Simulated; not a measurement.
In r²SCAN in a plane-wave PAW code, Ag$_{2}$O in the cubic phase (Pn-3m; Ag on 4c, O on 2a) relaxes to a = 4.757 Å. Ag has 2 nearest neighbours from 2.06 Å (linear); O has 4 nearest neighbours from 2.06 Å (tetrahedral). Against the elements it lies at -0.14 eV/atom, with no fitted shifts.

It is gapped at this level: 0.24 eV (direct). The valence maximum lies at Γ and the conduction minimum at Γ. HSE06 on the same cell gives 1.14 eV. Gap from r²SCAN with spin–orbit coupling: 0.10 eV. Electrons at the band edge weigh 0.52 mₑ (isotropic).

An equation-of-state fit gives a bulk modulus of 82.7 GPa. The relaxed-ion elastic constants in GPa are C11 = 83.7, C12 = 82.4, C44 = -0.9. Perturbation theory gives ε∞ = 6.33. Letting the ions move raises it to ε0 = 6.96. Born charges are Ag +0.81, O -1.63 e. Without the LO–TO term the highest mode at Γ lies at 549 cm⁻¹. Bader charges are Ag +0.51, O -1.02 e.

Measured, for comparison: gap (eV) 1.20 [photoconductivity; temperature not stated; as given in Jiangang He, Cesare Franchini, Journal of Physics Condensed Matter (2017), arXiv:1706.08159] against 0.24 (0.10 with spin–orbit coupling); HSE06 1.14; a (Å) 4.745 [0 K or low temperature; 15 K; as given in M. K. Gupta, R. Mittal, S. L. Chaplot et al., Journal of Applied Physics (2014), arXiv:1311.4701] against 4.757; ΔH_f (eV/atom) -0.11 [room temperature; 298 K; as given in arXiv:1811.08952] against -0.14. The calculation is for a static lattice.

The r²SCAN relaxation kept the symmetry of its start; of distortions, only those at the zone centre were tested. The run is not spin-polarised. The references are the lowest solids computed at this level, not always the standard phases (solids in place of the gases). Spin–orbit coupling is left out wherever it is not named.

Potentials: the later of the program's two PAW sets.
